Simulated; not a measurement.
# CH₄ (triplet): the correlation ladder at distance H1–H2 along a hydrogen transfer = 0.954 Å, cc-pVDZ

Aim: climb from Hartree-Fock through coupled cluster and multireference methods for CH₄ (triplet) at one geometry and basis, and see what each rung misses.

Method: cc-pVDZ, core rule «outside noble gas», up to 1 orbitals frozen; program: unnamed code, Gaussian basis.

Plan: UHF; CCSD(T) on ROHF; CCSD(T) on UHF; BCCD(T) on ROHF; CISD; CCSDT(Q) on ROHF; CCSDT(Q) on UHF; CISDTQ; CCSDTQ on ROHF; CCSDTQ on UHF; CASSCF and MRCISD+Q, 4 electrons in 4 orbitals; CASSCF and NEVPT2, 4 electrons in 4 orbitals; CASSCF and MRCISD+Q, 8 electrons in 8 orbitals; CASSCF and NEVPT2, 8 electrons in 8 orbitals; Full CI.

## Step 1: The geometry

The geometry derives from fragments relaxed apart (PBE0/def2-TZVP) and kept rigid, so it is no stationary point. A hydrogen atom is moved between rigid fragments.

5 atoms, charge 0, spin multiplicity 3.

Atoms are counted from 1 here; the program's logs count them from 0.

Bond lengths: H2–C3 1.174 Å, C3–H4 1.079 Å, C3–H5 1.079 Å. Angles: H2–C3–H4 112.6°, H2–C3–H5 112.6°, H4–C3–H5 134.8°.

In the tables R marks a restricted open-shell determinant and U an unrestricted one; 'valence' is the active space of 8 electrons in 8 orbitals; 'pair' is the active space of 4 electrons in 4 orbitals; energies count from the table's Hartree-Fock row.

## Step 2: UHF

in.yaml reads:

```yaml
crystal:
  periodic: [false, false, false]
  atoms:
    - {symbol: H, position_ang: [-1.972619, 0.000000, 0.000000]}
    - {symbol: H, position_ang: [-1.018619, 0.000000, 0.000000]}
    - {symbol: C, position_ang: [0.155381, 0.000000, 0.000000]}
    - {symbol: H, position_ang: [0.569849, 0.000000, 0.996161]}
    - {symbol: H, position_ang: [0.569850, 0.000000, -0.996161]}
basis:
  gaussian: {orbitals: cc-pVDZ}
magnetization: {spin_polarized: true, initial_magnetization: 2}
hamiltonian: {xc: hf}
output: {orbitals: {seedname: orbitals}}
```

Run with:

```console
$ dft run in.yaml --threads 1 --pin off --events-out ev --progress --plain --max-ram 2764MiB --backend cpu
```

Log:

```text
Functional definition: HF
  name "HF"
  cite "Fock, Z. Phys. 61, 126 (1930) doi:10.1007/BF01340294"
  parent pbe
  exchange = exact_x
  correlation = 0
304 factors; integrals over basis functions are off by at most 1.2e-3 eV
mean field evaluation 1: about -1088.1699 eV, gradient 1.0e1 eV
mean field evaluation 2: about -1088.1698 eV, gradient 1.0e1 eV
mean field evaluation 4: about -1089.1296 eV, gradient 1.5e0 eV
mean field evaluation 8: about -1089.1635 eV, gradient 1.1e-4 eV
mean field -1089.16345197 eV, -40.0260185984 hartree, gradient 1.3e-5 eV, S^2 2.034497; 0 other end points of the search recorded, 0 dependent functions left out
reference -1089.16345197 eV, -40.0260185984 hartree; 6, 4 occupied and 28, 30 virtual orbitals, 304 factors
Total energy: -1089.16345197 eV, -40.0260185984 hartree
```

Run time: 0.12 s. Hardware: 1 thread of AMD EPYC 7R13, shared host.

From the report: ⟨S²⟩ of the determinant 2.034 (pure triplet: 2.00).

## Step 3: CCSD(T) on ROHF

in.yaml: that of step 2 with these lines changed.

```diff
@@ -10,4 +10,3 @@
   gaussian: {orbitals: cc-pVDZ}
-magnetization: {spin_polarized: true, initial_magnetization: 2}
-hamiltonian: {xc: hf}
-output: {orbitals: {seedname: orbitals}}
+magnetization: {spin_polarized: false, initial_magnetization: 2}
+correlation: {method: ccsd_t, electrons: outside_noble_gas}
```

Same command.

Log, cut to the lines that bear on the results:

```text
Functional definition: HF
  name "HF"
  cite "Fock, Z. Phys. 61, 126 (1930) doi:10.1007/BF01340294"
  parent pbe
[...]
304 factors; integrals over basis functions are off by at most 1.2e-3 eV
[...]
mean field -1088.83224370 eV, -40.0138469188 hartree, gradient 3.2e-6 eV, S^2 2.000000; 0 other end points of the search recorded, 0 dependent functions left out
1 core orbitals not correlated: weight in the atoms' cores, before any rotation towards them, 1.000 or more for the frozen orbitals, at most 0.000 for the correlated occupied ones
reference -1088.83224370 eV, -40.0138469188 hartree; 5, 3 occupied and 28, 30 virtual orbitals, 304 factors
second order -3.82285055 eV of doubles, -0.17415988 eV of singles
cycle   1  -4.50574689 eV  change   -5.0e-1 eV  update   4.4e-2
[...]
cycle   9  -4.68347774 eV  change   -4.7e-7 eV  update   3.9e-6
perturbative correction -0.08850769 eV, -0.0032525977 hartree
Total energy: -1093.60422913 eV, -40.1892141491 hartree
```

Run time: 0.58 s. Hardware: 1 thread of AMD EPYC 7R13, shared host.

From the report: correlation -4.7720 eV; T1 0.023; largest double amplitude 0.04.

## Step 4: CCSD(T) on UHF

in.yaml: that of step 3 with these lines changed.

```diff
@@ -10,3 +10,3 @@
   gaussian: {orbitals: cc-pVDZ}
-magnetization: {spin_polarized: false, initial_magnetization: 2}
+magnetization: {spin_polarized: true, initial_magnetization: 2}
 correlation: {method: ccsd_t, electrons: outside_noble_gas}
```

Launched as before.

Log, cut to the lines that bear on the results:

```text
Functional definition: HF
  name "HF"
  cite "Fock, Z. Phys. 61, 126 (1930) doi:10.1007/BF01340294"
  parent pbe
[...]
304 factors; integrals over basis functions are off by at most 1.2e-3 eV
[...]
mean field -1089.16345197 eV, -40.0260185984 hartree, gradient 9.9e-7 eV, S^2 2.034497; 1 other end points of the search recorded, 0 dependent functions left out
1 core orbitals not correlated: weight in the atoms' cores, before any rotation towards them, 1.000 or more for the frozen orbitals, at most 0.000 for the correlated occupied ones
reference -1089.16345197 eV, -40.0260185984 hartree; 5, 3 occupied and 28, 30 virtual orbitals, 304 factors
second order -3.63962502 eV of doubles, -0.00000000 eV of singles
cycle   1  -4.15392126 eV  change   -5.1e-1 eV  update   4.6e-2
[...]
cycle   9  -4.35800133 eV  change    1.1e-6 eV  update   6.0e-6
perturbative correction -0.08298910 eV, -0.0030497931 hartree
Total energy: -1093.60444240 eV, -40.1892219864 hartree
```

Run time: 0.52 s. Hardware: 1 thread of AMD EPYC 7R13, shared host.

From the report: ⟨S²⟩ of the determinant 2.034 (pure triplet: 2.00); correlation -4.4410 eV; T1 0.012; largest double amplitude 0.04.

## Step 5: BCCD(T) on ROHF

in.yaml: that of step 4 with these lines changed.

```diff
@@ -10,3 +10,3 @@
   gaussian: {orbitals: cc-pVDZ}
-magnetization: {spin_polarized: true, initial_magnetization: 2}
-correlation: {method: ccsd_t, electrons: outside_noble_gas}
+magnetization: {spin_polarized: false, initial_magnetization: 2}
+correlation: {method: bccd_t, electrons: outside_noble_gas}
```

Same command.

Log, cut to the lines that bear on the results:

```text
Functional definition: HF
  name "HF"
  cite "Fock, Z. Phys. 61, 126 (1930) doi:10.1007/BF01340294"
  parent pbe
[...]
304 factors; integrals over basis functions are off by at most 1.2e-3 eV
[...]
mean field -1088.83224370 eV, -40.0138469188 hartree, gradient 3.2e-6 eV, S^2 2.000000; 0 other end points of the search recorded, 0 dependent functions left out
1 core orbitals not correlated: weight in the atoms' cores, before any rotation towards them, 1.000 or more for the frozen orbitals, at most 0.000 for the correlated occupied ones
reference -1088.83224370 eV, -40.0138469188 hartree; 5, 3 occupied and 28, 30 virtual orbitals, 304 factors
second order -3.82285055 eV of doubles, -0.17415988 eV of singles
cycle   1  -4.52807583 eV  change   -5.3e-1 eV  update   4.5e-2
[...]
cycle   9  -4.68544377 eV  change    5.4e-6 eV  update   7.3e-6
perturbative correction -0.08623564 eV, -0.0031691013 hartree
Total energy: -1093.60392311 eV, -40.1892029028 hartree
```

Run time: 0.73 s. Hardware: 1 thread of AMD EPYC 7R13, shared host.

From the report: correlation -4.7717 eV; largest double amplitude 0.04.

## Step 6: CISD

in.yaml: that of step 5 with these lines changed.

```diff
@@ -11,2 +11,2 @@
 magnetization: {spin_polarized: false, initial_magnetization: 2}
-correlation: {method: bccd_t, electrons: outside_noble_gas}
+correlation: {active_space: {ras: {orbitals: [3, 2, 28], electrons: 8, max_holes: 2, max_particles: 2}, fixed_orbitals: true}}
```

Same command.

Log:

```text
Functional definition: HF
  name "HF"
  cite "Fock, Z. Phys. 61, 126 (1930) doi:10.1007/BF01340294"
  parent pbe
  exchange = exact_x
  correlation = 0
304 factors; integrals over basis functions are off by at most 1.2e-3 eV
mean field evaluation 1: about -1088.1435 eV, gradient 1.2e1 eV
mean field evaluation 2: about -1088.1434 eV, gradient 1.2e1 eV
mean field evaluation 4: about -1088.8066 eV, gradient 1.6e0 eV
mean field evaluation 8: about -1088.8322 eV, gradient 3.2e-3 eV
mean field -1088.83224370 eV, -40.0138469188 hartree, gradient 3.2e-6 eV, S^2 2.000000; 0 other end points of the search recorded, 0 dependent functions left out
reference -1088.83224370 eV, -40.0138469188 hartree; 6, 4 occupied and 28, 30 virtual orbitals, 304 factors
state -1093.32928261 eV, -40.1791100508 hartree
Total energy: -1093.32928261 eV, -40.1791100508 hartree
```

Wall time 0.76 s (1 thread of AMD EPYC 7R13, shared host).

From the report: 17,230 determinants.

## Step 7: CCSDT(Q) on ROHF

in.yaml: that of step 6 with these lines changed.

```diff
@@ -11,2 +11,2 @@
 magnetization: {spin_polarized: false, initial_magnetization: 2}
-correlation: {active_space: {ras: {orbitals: [3, 2, 28], electrons: 8, max_holes: 2, max_particles: 2}, fixed_orbitals: true}}
+correlation: {method: ccsdt_q, electrons: outside_noble_gas}
```

The command is unchanged.

Log, cut to the lines that bear on the results:

```text
Functional definition: HF
  name "HF"
  cite "Fock, Z. Phys. 61, 126 (1930) doi:10.1007/BF01340294"
  parent pbe
[...]
593 factors; integrals over basis functions are off by at most 2.0e-7 eV
[...]
mean field -1088.83225361 eV, -40.0138472833 hartree, gradient 3.2e-6 eV, S^2 2.000000; 0 other end points of the search recorded, 0 dependent functions left out
1 core orbitals not correlated: weight in the atoms' cores, before any rotation towards them, 1.000 or more for the frozen orbitals, at most 0.000 for the correlated occupied ones
reference -1088.83225361 eV, -40.0138472833 hartree; 5, 3 occupied and 28, 30 virtual orbitals, 593 factors
second order -3.82285801 eV of doubles, -0.17415949 eV of singles
cycle   1  -4.50573294 eV  change   -5.0e-1 eV  update   4.9e-2
[...]
cycle  13  -4.78532167 eV  change   -4.8e-7 eV  update   3.5e-7
perturbative correction -0.00401652 eV, -0.0001476043 hartree
Total energy: -1093.62159180 eV, -40.1898522153 hartree
```

Run time: 4.9 s. Hardware: 1 thread of AMD EPYC 7R13, shared host.

From the report: correlation -4.7893 eV; T1 0.024; largest double amplitude 0.04.

## Step 8: CCSDT(Q) on UHF

in.yaml: that of step 7 with these lines changed.

```diff
@@ -10,3 +10,3 @@
   gaussian: {orbitals: cc-pVDZ}
-magnetization: {spin_polarized: false, initial_magnetization: 2}
+magnetization: {spin_polarized: true, initial_magnetization: 2}
 correlation: {method: ccsdt_q, electrons: outside_noble_gas}
```

Launched as before.

Log, cut to the lines that bear on the results:

```text
Functional definition: HF
  name "HF"
  cite "Fock, Z. Phys. 61, 126 (1930) doi:10.1007/BF01340294"
  parent pbe
[...]
593 factors; integrals over basis functions are off by at most 2.0e-7 eV
[...]
mean field -1089.16346105 eV, -40.0260189320 hartree, gradient 1.0e-6 eV, S^2 2.034497; 1 other end points of the search recorded, 0 dependent functions left out
1 core orbitals not correlated: weight in the atoms' cores, before any rotation towards them, 1.000 or more for the frozen orbitals, at most 0.000 for the correlated occupied ones
reference -1089.16346105 eV, -40.0260189320 hartree; 5, 3 occupied and 28, 30 virtual orbitals, 593 factors
second order -3.63963180 eV of doubles, -0.00000000 eV of singles
cycle   1  -4.15390818 eV  change   -5.1e-1 eV  update   5.1e-2
[...]
cycle  13  -4.45502421 eV  change   -2.3e-7 eV  update   4.7e-7
perturbative correction -0.00376132 eV, -0.0001382261 hartree
Total energy: -1093.62224658 eV, -40.1898762780 hartree
```

Run time: 4.5 s. Hardware: 1 thread of AMD EPYC 7R13, shared host.

From the report: ⟨S²⟩ of the determinant 2.034 (pure triplet: 2.00); correlation -4.4588 eV; T1 0.012; largest double amplitude 0.04.

## Step 9: CISDTQ

in.yaml: that of step 8 with these lines changed.

```diff
@@ -10,3 +10,3 @@
   gaussian: {orbitals: cc-pVDZ}
-magnetization: {spin_polarized: true, initial_magnetization: 2}
-correlation: {method: ccsdt_q, electrons: outside_noble_gas}
+magnetization: {spin_polarized: false, initial_magnetization: 2}
+correlation: {active_space: {ras: {orbitals: [3, 2, 28], electrons: 8, max_holes: 4, max_particles: 4}, fixed_orbitals: true}}
```

Run with:

```console
$ dft run in.yaml --threads 5 --pin off --events-out ev --progress --plain --max-ram 82944MiB --backend cuda --devices 0, --max-vram 75GiB
```

Log:

```text
Functional definition: HF
  name "HF"
  cite "Fock, Z. Phys. 61, 126 (1930) doi:10.1007/BF01340294"
  parent pbe
  exchange = exact_x
  correlation = 0
304 factors; integrals over basis functions are off by at most 1.2e-3 eV
mean field evaluation 1: about -1088.1435 eV, gradient 1.2e1 eV
mean field evaluation 2: about -1088.1434 eV, gradient 1.2e1 eV
mean field evaluation 4: about -1088.8067 eV, gradient 1.6e0 eV
mean field evaluation 8: about -1088.8322 eV, gradient 3.2e-3 eV
mean field -1088.83224370 eV, -40.0138469188 hartree, gradient 3.2e-6 eV, S^2 2.000000; 0 other end points of the search recorded, 0 dependent functions left out
reference -1088.83224370 eV, -40.0138469188 hartree; 6, 4 occupied and 28, 30 virtual orbitals, 304 factors
state -1093.61575491 eV, -40.1896377134 hartree
Total energy: -1093.61575491 eV, -40.1896377134 hartree
```

Run time: 2.3 s. Hardware: 1 × H100 with 5 threads of AMD EPYC 7R13, shared host; peak host memory 0.88 GiB.

From the report: 5,773,304 determinants.

## Step 10: CCSDTQ on ROHF

in.yaml: that of step 9 with these lines changed.

```diff
@@ -11,2 +11,2 @@
 magnetization: {spin_polarized: false, initial_magnetization: 2}
-correlation: {active_space: {ras: {orbitals: [3, 2, 28], electrons: 8, max_holes: 4, max_particles: 4}, fixed_orbitals: true}}
+correlation: {method: ccsdtq, electrons: outside_noble_gas}
```

Same command.

Log, cut to the lines that bear on the results:

```text
Functional definition: HF
  name "HF"
  cite "Fock, Z. Phys. 61, 126 (1930) doi:10.1007/BF01340294"
  parent pbe
[...]
593 factors; integrals over basis functions are off by at most 2.0e-7 eV
[...]
mean field -1088.83225361 eV, -40.0138472833 hartree, gradient 3.2e-6 eV, S^2 2.000000; 0 other end points of the search recorded, 0 dependent functions left out
1 core orbitals not correlated: weight in the atoms' cores, before any rotation towards them, 1.000 or more for the frozen orbitals, at most 0.000 for the correlated occupied ones
reference -1088.83225361 eV, -40.0138472833 hartree; 5, 3 occupied and 28, 30 virtual orbitals, 593 factors
second order -3.82285801 eV of doubles, -0.17415949 eV of singles
cycle   1  -4.50573424 eV  change   -5.0e-1 eV  update   4.9e-2
[...]
cycle  14  -4.78956242 eV  change   -2.6e-7 eV  update   2.7e-7
Total energy: -1093.62181604 eV, -40.1898604558 hartree
```

It took 7.5 s on 1 × H100 with 5 threads of AMD EPYC 7R13, shared host; peak host memory 0.85 GiB.

From the report: correlation -4.7896 eV; T1 0.024; largest double amplitude 0.04.

## Step 11: CCSDTQ on UHF

in.yaml: that of step 10 with these lines changed.

```diff
@@ -10,3 +10,3 @@
   gaussian: {orbitals: cc-pVDZ}
-magnetization: {spin_polarized: false, initial_magnetization: 2}
+magnetization: {spin_polarized: true, initial_magnetization: 2}
 correlation: {method: ccsdtq, electrons: outside_noble_gas}
```

Same command.

Log, cut to the lines that bear on the results:

```text
Functional definition: HF
  name "HF"
  cite "Fock, Z. Phys. 61, 126 (1930) doi:10.1007/BF01340294"
  parent pbe
[...]
593 factors; integrals over basis functions are off by at most 2.0e-7 eV
[...]
mean field -1089.16346105 eV, -40.0260189320 hartree, gradient 1.0e-6 eV, S^2 2.034497; 1 other end points of the search recorded, 0 dependent functions left out
1 core orbitals not correlated: weight in the atoms' cores, before any rotation towards them, 1.000 or more for the frozen orbitals, at most 0.000 for the correlated occupied ones
reference -1089.16346105 eV, -40.0260189320 hartree; 5, 3 occupied and 28, 30 virtual orbitals, 593 factors
second order -3.63963180 eV of doubles, -0.00000000 eV of singles
cycle   1  -4.15390942 eV  change   -5.1e-1 eV  update   5.1e-2
[...]
cycle  14  -4.45903675 eV  change   -3.3e-7 eV  update   4.0e-7
Total energy: -1093.62249780 eV, -40.1898855101 hartree
```

Run time: 7.5 s. Hardware: 1 × H100 with 5 threads of AMD EPYC 7R13, shared host; peak host memory 0.85 GiB.

From the report: ⟨S²⟩ of the determinant 2.034 (pure triplet: 2.00); correlation -4.4590 eV; T1 0.012; largest double amplitude 0.04.

## Step 12: CASSCF and MRCISD+Q, 4 electrons in 4 orbitals

in.yaml: that of step 11 with these lines changed.

```diff
@@ -10,3 +10,3 @@
   gaussian: {orbitals: cc-pVDZ}
-magnetization: {spin_polarized: true, initial_magnetization: 2}
-correlation: {method: ccsdtq, electrons: outside_noble_gas}
+magnetization: {spin_polarized: false, initial_magnetization: 2}
+correlation: {method: fic_mrcisd_q, electrons: outside_noble_gas, active_space: {window: {electrons: 4, orbitals: 4}}}
```

Run with:

```console
$ dft run in.yaml --threads 1 --pin off --events-out ev --progress --plain --max-ram 2764MiB --backend cpu
```

Log, cut to the lines that bear on the results:

```text
Functional definition: HF
  name "HF"
  cite "Fock, Z. Phys. 61, 126 (1930) doi:10.1007/BF01340294"
  parent pbe
[...]
304 factors; integrals over basis functions are off by at most 1.2e-3 eV
[...]
mean field -1088.83224370 eV, -40.0138469188 hartree, gradient 3.2e-6 eV, S^2 2.000000; 0 other end points of the search recorded, 0 dependent functions left out
reference -1088.83224370 eV, -40.0138469188 hartree; 6, 4 occupied and 28, 30 virtual orbitals, 304 factors
state -1089.48176142 eV, -40.0377162550 hartree
contracted CI cycle   1: correlation 0.00000000 eV, 0.0000000000 hartree, residual 1.74e1 eV
contracted CI cycle   2: correlation -3.78148035 eV, -0.1389668399 hartree, residual 2.82e0 eV
contracted CI cycle   3: correlation -3.89159608 eV, -0.1430135180 hartree, residual 6.45e-1 eV
contracted CI cycle   4: correlation -3.89757821 eV, -0.1432333575 hartree, residual 1.47e-1 eV
contracted CI cycle   5: correlation -3.89789705 eV, -0.1432450746 hartree, residual 4.18e-2 eV
contracted CI cycle   6: correlation -3.89792261 eV, -0.1432460137 hartree, residual 1.35e-2 eV
contracted CI cycle   7: correlation -3.89792548 eV, -0.1432461192 hartree, residual 4.02e-3 eV
contracted CI cycle   8: correlation -3.89792576 eV, -0.1432461294 hartree, residual 1.20e-3 eV
state -1089.48176142 eV, -40.0377162550 hartree; corrected -1093.61032088 eV, -40.1894380166 hartree
Total energy: -1093.61032088 eV, -40.1894380166 hartree
```

Run time: 0.52 s. Hardware: 1 thread of AMD EPYC 7R13, shared host.

From the report: 18 determinants; active occupations 1.98, 1.00, 1.00, 0.02.

## Step 13: CASSCF and NEVPT2, 4 electrons in 4 orbitals

in.yaml: that of step 12 with these lines changed.

```diff
@@ -11,2 +11,2 @@
 magnetization: {spin_polarized: false, initial_magnetization: 2}
-correlation: {method: fic_mrcisd_q, electrons: outside_noble_gas, active_space: {window: {electrons: 4, orbitals: 4}}}
+correlation: {method: sc_nevpt2, electrons: outside_noble_gas, active_space: {window: {electrons: 4, orbitals: 4}}}
```

The command is unchanged.

Log:

```text
Functional definition: HF
  name "HF"
  cite "Fock, Z. Phys. 61, 126 (1930) doi:10.1007/BF01340294"
  parent pbe
  exchange = exact_x
  correlation = 0
304 factors; integrals over basis functions are off by at most 1.2e-3 eV
mean field evaluation 1: about -1088.1435 eV, gradient 1.2e1 eV
mean field evaluation 2: about -1088.1434 eV, gradient 1.2e1 eV
mean field evaluation 4: about -1088.8066 eV, gradient 1.6e0 eV
mean field evaluation 8: about -1088.8322 eV, gradient 3.2e-3 eV
mean field -1088.83224370 eV, -40.0138469188 hartree, gradient 3.2e-6 eV, S^2 2.000000; 0 other end points of the search recorded, 0 dependent functions left out
reference -1088.83224370 eV, -40.0138469188 hartree; 6, 4 occupied and 28, 30 virtual orbitals, 304 factors
state -1089.48176142 eV, -40.0377162550 hartree
state -1089.48176142 eV, -40.0377162550 hartree; corrected -1092.84680593 eV, -40.1613793596 hartree
Total energy: -1092.84680593 eV, -40.1613793596 hartree
```

Run time: 0.24 s. Hardware: 1 thread of AMD EPYC 7R13, shared host.

From the report: 18 determinants; active occupations 1.98, 1.00, 1.00, 0.02.

## Step 14: CASSCF and MRCISD+Q, 8 electrons in 8 orbitals

in.yaml: that of step 13 with these lines changed.

```diff
@@ -11,2 +11,2 @@
 magnetization: {spin_polarized: false, initial_magnetization: 2}
-correlation: {method: sc_nevpt2, electrons: outside_noble_gas, active_space: {window: {electrons: 4, orbitals: 4}}}
+correlation: {method: fic_mrcisd_q, electrons: outside_noble_gas, active_space: {window: {electrons: 8, orbitals: 8}, shells: [{species: C, l: s, shell: 2}, {species: C, l: p, shell: 2}, {species: H, l: s, shell: 1}]}}
```

Same command.

Log, cut to the lines that bear on the results:

```text
Functional definition: HF
  name "HF"
  cite "Fock, Z. Phys. 61, 126 (1930) doi:10.1007/BF01340294"
  parent pbe
[...]
593 factors; integrals over basis functions are off by at most 2.0e-7 eV
[...]
mean field -1088.83225361 eV, -40.0138472833 hartree, gradient 3.2e-6 eV, S^2 2.000000; 0 other end points of the search recorded, 0 dependent functions left out
reference -1088.83225361 eV, -40.0138472833 hartree; 6, 4 occupied and 28, 30 virtual orbitals, 593 factors
state -1090.65775164 eV, -40.0809330983 hartree
contracted CI cycle   1: correlation 0.00000000 eV, 0.0000000000 hartree, residual 1.49e1 eV
contracted CI cycle   2: correlation -2.73287144 eV, -0.1004311731 hartree, residual 2.92e0 eV
contracted CI cycle   3: correlation -2.83285010 eV, -0.1041053208 hartree, residual 5.49e-1 eV
contracted CI cycle   4: correlation -2.83661151 eV, -0.1042435504 hartree, residual 1.30e-1 eV
contracted CI cycle   5: correlation -2.83681059 eV, -0.1042508663 hartree, residual 3.08e-2 eV
contracted CI cycle   6: correlation -2.83682113 eV, -0.1042512535 hartree, residual 6.71e-3 eV
contracted CI cycle   7: correlation -2.83682163 eV, -0.1042512719 hartree, residual 1.39e-3 eV
state -1090.65775164 eV, -40.0809330983 hartree; corrected -1093.61227827 eV, -40.1895099495 hartree
Total energy: -1093.61227827 eV, -40.1895099495 hartree
Checks for a lower state left out: starts, orbital_swaps
```

Wall time 2.4 s (1 thread of AMD EPYC 7R13, shared host).

From the report: 1,250 determinants; active occupations 1.98, 1.98, 1.97, 1.00, 1.00, 0.03, 0.02, 0.02.

(Part 1 of 2 ends here.)
